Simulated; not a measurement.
# Si2H3 (doublet): geometry optimisation

Where does this start of Si2H3 (doublet) end when it is relaxed?

Program: an electronic-structure code, Gaussian basis. Level of theory: UKS PBE0/def2-SVP. These are calculated values, not measurements.

### Step 1. The system as given

5 atoms, charge 0, spin multiplicity 2.

Atoms are counted from 1 here; the program's logs count them from 0.

Bond lengths: Si1–Si2 2.198 Å, Si1–H3 1.469 Å, Si2–H4 1.470 Å, Si2–H5 1.469 Å. Angles: Si2–Si1–H3 118.9°, Si1–Si2–H4 118.7°, Si1–Si2–H5 118.7°, H4–Si2–H5 103.6°.

The start is a generated structure. Sticks and bond lists go by distance. 

### Step 2. Relaxation

The input, in.yaml:

```yaml
crystal:
  periodic: [false, false, false]
  atoms:
    - {symbol: Si, position_ang: [0.088230, -1.090920, -0.086110]}
    - {symbol: Si, position_ang: [-0.091650, 1.093000, 0.086140]}
    - {symbol: H, position_ang: [-0.435100, -1.753560, -1.288650]}
    - {symbol: H, position_ang: [0.408050, 1.931120, -1.012690]}
    - {symbol: H, position_ang: [0.435750, 1.750850, 1.288470]}
basis:
  gaussian: {orbitals: def2-SVP}
magnetization: {spin_polarized: true, initial_magnetization: 1}
hamiltonian: {xc: pbe0}
relax: {f_tol: 0.01, max_steps: 150}
```

Started as:

```console
$ dft run in.yaml --threads 1 --pin off --events-out ev --progress --plain --max-ram 16896MiB --backend cuda --devices 0, --max-vram 18GiB
```

Output:

```text
Functional definition: PBE0
  name "PBE0"
  cite "Adamo & Barone, J. Chem. Phys. 110, 6158 (1999) doi:10.1063/1.478522"
  cite "Perdew, Burke & Ernzerhof, Phys. Rev. Lett. 77, 3865 (1996) doi:10.1103/PhysRevLett.77.3865"
  parent pbe
  parameter a = 0.25
  parameter kappa = 0.804
  parameter beta = 0.06672455060314922
  exchange = (1 - a)*pbe_x(kappa = kappa, mu = beta*pi^2/3) + a*exact_x
  correlation = pbe_c(beta = beta)
509 factors; integrals over basis functions are off by at most 3.5e-4 eV
mean field evaluation 1: about -15788.8802 eV, gradient 5.9e0 eV
mean field evaluation 2: about -15789.0186 eV, gradient 4.7e0 eV
mean field evaluation 4: about -15789.2519 eV, gradient 4.8e-1 eV
mean field evaluation 8: about -15789.2591 eV, gradient 3.7e-2 eV
mean field evaluation 16: about -15789.2592 eV, gradient 2.4e-3 eV
mean field evaluation 32: about -15789.1609 eV, gradient 6.5e-1 eV
mean field -15789.25924434 eV, -580.2445748853 hartree, gradient 7.5e-6 eV, S^2 0.767510; 4 other end points of the search recorded, 0 dependent functions left out
the calculation of the forces begins
reference -15789.25926656 eV, -580.2445757019 hartree; 16, 15 occupied and 35, 36 virtual orbitals, 509 factors
relax step   1: F+E_penalty+E_count = -15789.25924434 eV  Δ(F+E_penalty+E_count) = +0.000e0 eV  max|allowed force component| = 9.016e-1 eV/Å  Δτ_max = 0.0000 Å  (64 SCF iters, accepted)
these checks for a lower state are left out or cut short: starts, cluster_reference, orbital_swaps, neighbouring_geometries, increment
509 factors; integrals over basis functions are off by at most 3.9e-4 eV
mean field -15789.37857002 eV, -580.2489600230 hartree, gradient 1.3e-5 eV, S^2 0.811999; 0 other end points of the search recorded, 0 dependent functions left out
the calculation of the forces begins
reference -15789.37859252 eV, -580.2489608500 hartree; 16, 15 occupied and 35, 36 virtual orbitals, 509 factors
relax step   2: F+E_penalty+E_count = -15789.37857002 eV  Δ(F+E_penalty+E_count) = -1.193e-1 eV  max|allowed force component| = 5.366e-1 eV/Å  Δτ_max = 0.1380 Å  (43 SCF iters, accepted)
these checks for a lower state are left out or cut short: starts, cluster_reference, orbital_swaps, neighbouring_geometries, increment
509 factors; integrals over basis functions are off by at most 4.1e-4 eV
mean field -15789.42599992 eV, -580.2507030396 hartree, gradient 1.5e-5 eV, S^2 0.817286; 0 other end points of the search recorded, 0 dependent functions left out
the calculation of the forces begins
reference -15789.42602282 eV, -580.2507038813 hartree; 16, 15 occupied and 35, 36 virtual orbitals, 509 factors
relax step   3: F+E_penalty+E_count = -15789.42599992 eV  Δ(F+E_penalty+E_count) = -4.743e-2 eV  max|allowed force component| = 3.590e-1 eV/Å  Δτ_max = 0.1068 Å  (35 SCF iters, accepted)
these checks for a lower state are left out or cut short: starts, cluster_reference, orbital_swaps, neighbouring_geometries, increment
509 factors; integrals over basis functions are off by at most 4.1e-4 eV
mean field -15789.45431170 eV, -580.2517434784 hartree, gradient 1.4e-5 eV, S^2 0.805190; 0 other end points of the search recorded, 0 dependent functions left out
the calculation of the forces begins
reference -15789.45433455 eV, -580.2517443182 hartree; 16, 15 occupied and 35, 36 virtual orbitals, 509 factors
relax step   4: F+E_penalty+E_count = -15789.45431170 eV  Δ(F+E_penalty+E_count) = -2.831e-2 eV  max|allowed force component| = 3.177e-1 eV/Å  Δτ_max = 0.1143 Å  (34 SCF iters, accepted)
these checks for a lower state are left out or cut short: starts, cluster_reference, orbital_swaps, neighbouring_geometries, increment
509 factors; integrals over basis functions are off by at most 4.1e-4 eV
mean field evaluation 64: about -15789.3927 eV, gradient 2.1e-1 eV
mean field -15789.39497507 eV, -580.2495628975 hartree, gradient 9.3e-6 eV, S^2 0.761922; 0 other end points of the search recorded, 0 dependent functions left out
the calculation of the forces begins
reference -15789.39499816 eV, -580.2495637461 hartree; 16, 15 occupied and 35, 36 virtual orbitals, 509 factors
relax step   5: F+E_penalty+E_count = -15789.39497507 eV  Δ(F+E_penalty+E_count) = +5.934e-2 eV  max|allowed force component| = 6.638e-1 eV/Å  Δτ_max = 0.2000 Å  (45 SCF iters, rejected (line search))
these checks for a lower state are left out or cut short: starts, cluster_reference, orbital_swaps, neighbouring_geometries, increment
509 factors; integrals over basis functions are off by at most 4.0e-4 eV
mean field -15789.47064969 eV, -580.2523438885 hartree, gradient 2.5e-5 eV, S^2 0.783946; 0 other end points of the search recorded, 0 dependent functions left out
the calculation of the forces begins
reference -15789.47067255 eV, -580.2523447285 hartree; 16, 15 occupied and 35, 36 virtual orbitals, 509 factors
relax step   6: F+E_penalty+E_count = -15789.47064969 eV  Δ(F+E_penalty+E_count) = -1.634e-2 eV  max|allowed force component| = 6.398e-2 eV/Å  Δτ_max = 0.0976 Å  (39 SCF iters, accepted)
these checks for a lower state are left out or cut short: starts, cluster_reference, orbital_swaps, neighbouring_geometries, increment
509 factors; integrals over basis functions are off by at most 4.0e-4 eV
mean field -15789.46346024 eV, -580.2520796812 hartree, gradient 2.6e-5 eV, S^2 0.791572; 0 other end points of the search recorded, 0 dependent functions left out
the calculation of the forces begins
reference -15789.46348293 eV, -580.2520805149 hartree; 16, 15 occupied and 35, 36 virtual orbitals, 509 factors
relax step   7: F+E_penalty+E_count = -15789.46346024 eV  Δ(F+E_penalty+E_count) = +7.189e-3 eV  max|allowed force component| = 1.797e-1 eV/Å  Δτ_max = 0.0751 Å  (33 SCF iters, rejected (line search))
these checks for a lower state are left out or cut short: starts, cluster_reference, orbital_swaps, neighbouring_geometries, increment
509 factors; integrals over basis functions are off by at most 4.0e-4 eV
mean field -15789.47216514 eV, -580.2523995802 hartree, gradient 1.4e-5 eV, S^2 0.783486; 0 other end points of the search recorded, 0 dependent functions left out
the calculation of the forces begins
reference -15789.47218791 eV, -580.2524004170 hartree; 16, 15 occupied and 35, 36 virtual orbitals, 509 factors
relax step   8: F+E_penalty+E_count = -15789.47216514 eV  Δ(F+E_penalty+E_count) = -1.515e-3 eV  max|allowed force component| = 2.613e-2 eV/Å  Δτ_max = 0.0311 Å  (30 SCF iters, accepted)
these checks for a lower state are left out or cut short: starts, cluster_reference, orbital_swaps, neighbouring_geometries, increment
509 factors; integrals over basis functions are off by at most 4.0e-4 eV
mean field evaluation 96: about -15789.4722 eV, gradient 1.5e-5 eV
mean field -15789.47222920 eV, -580.2524019345 hartree, gradient 1.5e-5 eV, S^2 0.782773; 0 other end points of the search recorded, 0 dependent functions left out
the calculation of the forces begins
reference -15789.47225196 eV, -580.2524027709 hartree; 16, 15 occupied and 35, 36 virtual orbitals, 509 factors
relax step   9: F+E_penalty+E_count = -15789.47222920 eV  Δ(F+E_penalty+E_count) = -6.406e-5 eV  max|allowed force component| = 8.207e-3 eV/Å  Δτ_max = 0.0060 Å  (30 SCF iters, accepted)
509 factors; integrals over basis functions are off by at most 4.0e-4 eV
mean field -15789.47222920 eV, -580.2524019345 hartree, gradient 1.5e-5 eV, S^2 0.782773; 3 other end points of the search recorded, 0 dependent functions left out
the calculation of the forces begins
reference -15789.47225196 eV, -580.2524027709 hartree; 16, 15 occupied and 35, 36 virtual orbitals, 509 factors
Total energy: -15789.47225196 eV, -580.2524027709 hartree
Atom 0 at     0.095034    -1.326320     0.107594 Å, force    -0.003458     0.000410    -0.008207 eV/Å
Atom 1 at     0.102983     0.953939     0.070355 Å, force     0.003055    -0.001264     0.004261 eV/Å
Atom 2 at    -0.398659    -1.328845    -1.343183 Å, force     0.002339    -0.000744     0.005349 eV/Å
Atom 3 at     0.251783     1.837913    -1.131928 Å, force    -0.001220    -0.000935    -0.001289 eV/Å
Atom 4 at     0.354139     1.793802     1.284322 Å, force    -0.000715     0.002533    -0.000115 eV/Å
Dipole moment:    -0.029551     0.226646    -0.046093 e Å
```

It took 28 s on 1 × NVIDIA H100 80GB HBM3 with 1 thread of AMD EPYC 7R13 (Zen 3), shared host; peak host memory 1.5 GiB.

Step by step: (the energy doesn't fall at every step)

```
step  energy from step 1 (eV)  largest force component (eV/Å)
   1                   0.0000                          0.9016
   2                  -0.1193                          0.5366
   3                  -0.1668                          0.3590
   4                  -0.1951                          0.3177
   5                  -0.1357                          0.6638
   6                  -0.2114                          0.0640
   7                  -0.2042                          0.1797
   8                  -0.2129                          0.0261
   9                  -0.2130                          0.0082
```

Bond lengths before and after, largest changes first:

```
   bond  before (Å)  after (Å)  change (Å)
Si1–Si2       2.198      2.281      +0.083
 Si1–H3       1.469      1.532      +0.063
 Si2–H4       1.470      1.500      +0.030
 Si2–H5       1.469      1.497      +0.029
```

Mulliken charges at the end point, from the report:

```
atom  value (e)
 Si1       0.04
 Si2       0.09
  H3      -0.07
  H4      -0.03
  H5      -0.03
```

At the end: Bond lengths: Si1–Si2 2.281 Å, Si1–H3 1.532 Å, Si2–H4 1.500 Å, Si2–H5 1.497 Å. Angles: Si2–Si1–H3 89.3°, Si1–Si2–H4 127.1°, Si1–Si2–H5 123.2°, H4–Si2–H5 107.6°.

### Step 3. Summary of results

```
                  quantity           value
                     steps               9
             energy gained        0.213 eV
shift from the start (rms)         0.279 Å
              total energy  -15789.4723 eV
             dipole moment          1.12 D
                      ⟨S²⟩           0.783
```

The bonds of the start are those of the end. Si1–Si2 went from 2.198 to 2.281 Å. No vibrations were run, so this is a stationary point, not a proven minimum, and this spin need not be the ground state's.
